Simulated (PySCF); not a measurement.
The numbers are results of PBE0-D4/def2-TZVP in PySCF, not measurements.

```python
import json, numpy as np
from pyscf import gto, dft
from fastk import lowrank_exchange
atoms = """
S      0.672826    -0.000003    -0.000002
H     -0.672826     0.000003     0.000002
"""
def scf(charge, spin, dm0=None):
    mol = gto.M(atom=atoms, basis='def2-tzvp', ecp={}, charge=charge, spin=spin, verbose=4, max_memory=5040)
    mf = dft.KS(mol, xc='pbe0').density_fit(auxbasis="def2-universal-jkfit")
    mf.disp = 'd4'
    mf.grids.level = 3
    mf.conv_tol = 1e-8
    mf.max_cycle = 60
    mf.kernel(dm0)
    if not mf.converged:
        mf = mf.newton().run(mf.mo_coeff, mf.mo_occ).undo_soscf()
    return mf
mf = scf(0, 1)
lowrank_exchange(mf)  # same exchange matrices as the stock routine, built faster for response steps
mo, _, stable, _ = mf.stability(return_status=True)
if not stable:
    mf.kernel(mf.make_rdm1(mo, mf.mo_occ))
e, occ = np.ravel(mf.mo_energy), np.ravel(mf.mo_occ)
ev = 27.211386245988
occupied, empty = np.sort(e[occ > 0]) * ev, np.sort(e[occ == 0]) * ev
print("highest occupied levels (eV):", np.round(occupied[-6:], 3))
print("lowest empty levels (eV):", np.round(empty[:6], 3))
res = dict(converged=bool(mf.converged), energy=mf.e_tot, dispersion=float(mf.get_dispersion()) if mf.do_disp() else 0.0, nlc=bool(mf.do_nlc()), nao=mf.mol.nao, cycles=mf.cycles,
           occupied=occupied[-8:].tolist(), empty=empty[:8].tolist(), dipole=mf.dip_moment().tolist(), s2=float(mf.spin_square()[0]),
           mulliken=mf.mulliken_pop(verbose=3)[1].tolist(), meta_lowdin=mf.mulliken_meta(verbose=3)[1].tolist())
res["spin_pop"] = mf.mulliken_spin_pop(verbose=3)[1].tolist()
json.dump(res, open("result.json", "w"))
```

Output (fastk is a local helper that only speeds up exchange builds; the second block of atomic charges is the meta-Löwdin one):

```
nuclear repulsion = 6.29199479107409
number of shells = 17
number of NR pGTOs = 71
number of NR cGTOs = 43
basis = def2-tzvp
ecp = {}

******** <class 'pyscf.df.df_jk.DFUKS'> ********
method = DFUKS
initial guess = minao
damping factor = 0
level_shift factor = 0
DIIS = <class 'pyscf.scf.diis.CDIIS'>
diis_start_cycle = 1
diis_space = 8
diis_damp = 0
SCF conv_tol = 1e-08
SCF conv_tol_grad = None
SCF max_cycles = 60
direct_scf = False
number electrons alpha = 9  beta = 8
XC library pyscf.dft.libxc version 7.1.2
    S. Lehtola, C. Steigemann, M. J. T. Oliveira, and M. A. L. Marques,  SoftwareX 7, 1–5 (2018)
XC functionals = pbe0
    C. Adamo and V. Barone,  J. Chem. Phys. 110, 6158 (1999)
    M. Ernzerhof and G. E. Scuseria,  J. Chem. Phys. 110, 5029 (1999)
radial grids:
    Treutler-Ahlrichs [JCP 102, 346 (1995); DOI:10.1063/1.469408] (M4) radial grids

becke partition: Becke, JCP 88, 2547 (1988); DOI:10.1063/1.454033
grids dens level: 3
symmetrized grids: False
small_rho_cutoff = 0
tot grids = 28688
******** <class 'pyscf.df.df.DF'> ********
auxbasis = def2-universal-jkfit
Calc dispersion correction with DFTD4.
Parameters: xc=pbe0, atm=True
init E= -398.505852347678
  alpha nocc = 9  HOMO = -0.287152046096548  LUMO = 0.00466561825828293

WARN: beta  nocc = 8  HOMO -0.287152046096589 >= LUMO -0.287152046096553

WARN: HOMO -0.287152046096548 >= LUMO -0.287152046096553

cycle= 1 E= -398.606177129194  delta_E= -0.1  |g|= 0.0933  |ddm|= 0.705
  alpha nocc = 9  HOMO = -0.278014949199285  LUMO = 0.0287329423119438
  beta  nocc = 8  HOMO = -0.261458340857846  LUMO = -0.162161853851867
  HOMO = -0.261458340858  LUMO = -0.162161853852  gap/eV = 2.70200
cycle= 2 E= -398.610649972277  delta_E= -0.00447  |g|= 0.049  |ddm|= 0.137
  alpha nocc = 9  HOMO = -0.290077624964358  LUMO = 0.0310515388345891
  beta  nocc = 8  HOMO = -0.274896588840999  LUMO = -0.169143792950024
  HOMO = -0.274896588841  LUMO = -0.16914379295  gap/eV = 2.87768
cycle= 3 E= -398.612177873874  delta_E= -0.00153  |g|= 0.0196  |ddm|= 0.0672
  alpha nocc = 9  HOMO = -0.287082239507836  LUMO = 0.0313019728253039
  beta  nocc = 8  HOMO = -0.272541364277718  LUMO = -0.163835211961942
  HOMO = -0.272541364278  LUMO = -0.163835211962  gap/eV = 2.95805
cycle= 4 E= -398.61239094594  delta_E= -0.000213  |g|= 0.00258  |ddm|= 0.0174
  alpha nocc = 9  HOMO = -0.286553847478707  LUMO = 0.0312900020263811
  beta  nocc = 8  HOMO = -0.27227636924486  LUMO = -0.162581131461828
  HOMO = -0.272276369245  LUMO = -0.162581131462  gap/eV = 2.98496
cycle= 5 E= -398.612396584516  delta_E= -5.64e-06  |g|= 0.000356  |ddm|= 0.00341
  alpha nocc = 9  HOMO = -0.286604306859438  LUMO = 0.0312476519026994
  beta  nocc = 8  HOMO = -0.272314621436763  LUMO = -0.162621985960637
  HOMO = -0.272314621437  LUMO = -0.162621985961  gap/eV = 2.98489
cycle= 6 E= -398.612396749334  delta_E= -1.65e-07  |g|= 8.78e-05  |ddm|= 0.000577
  alpha nocc = 9  HOMO = -0.286581667349086  LUMO = 0.0312678785173226
  beta  nocc = 8  HOMO = -0.272279319460363  LUMO = -0.162586279570199
  HOMO = -0.27227931946  LUMO = -0.16258627957  gap/eV = 2.98490
cycle= 7 E= -398.612396759797  delta_E= -1.05e-08  |g|= 4.27e-05  |ddm|= 0.00016
  alpha nocc = 9  HOMO = -0.286597432796256  LUMO = 0.0312602285286374
  beta  nocc = 8  HOMO = -0.272291819322433  LUMO = -0.16259925076324
  HOMO = -0.272291819322  LUMO = -0.162599250763  gap/eV = 2.98489
cycle= 8 E= -398.612396760968  delta_E= -1.17e-09  |g|= 6.12e-06  |ddm|= 4.69e-05
  alpha nocc = 9  HOMO = -0.286596485972723  LUMO = 0.0312609525026026
  beta  nocc = 8  HOMO = -0.272289885596507  LUMO = -0.162598209166642
  HOMO = -0.272289885597  LUMO = -0.162598209167  gap/eV = 2.98486
Extra cycle  E= -398.612396761017  delta_E= -4.95e-11  |g|= 2.83e-06  |ddm|= 9.13e-06
converged SCF energy = -398.612396761017  <S^2> = 0.7553709  2S+1 = 2.0053637
uhf_internal: lowest eigs of H = [1.23469539e-06 2.81781890e-01 3.85116595e-01]
<class 'pyscf.df.df_jk.DFUKS'> wavefunction is stable in the internal stability analysis
highest occupied levels (eV): [-19.366 -11.559 -11.175  -9.202  -7.799  -7.409]
lowest empty levels (eV): [-4.425  0.571  0.851  4.789  5.119  7.333]
Calc dispersion correction with DFTD4.
Parameters: xc=pbe0, atm=True
Dipole moment(X, Y, Z, Debye): -0.89893,  0.00000,  0.00000
 ** Mulliken atomic charges   ( Nelec_alpha | Nelec_beta ) **
charge of  0S =     -0.17357  (     8.60037      7.57320 )
charge of  1H =      0.17357  (     0.39963      0.42680 )
 ** Mulliken pop alpha/beta on meta-lowdin orthogonal AOs **
 ** Mulliken atomic charges   ( Nelec_alpha | Nelec_beta ) **
charge of  0S =     -0.11298  (     8.56676      7.54623 )
charge of  1H =      0.11298  (     0.43324      0.45377 )
 ** Mulliken Spin Density (per atom)  **
spin density of  0 S =      1.02717
spin density of  1 H =     -0.02717
```

Cost: about 10 core-seconds (a rough figure).
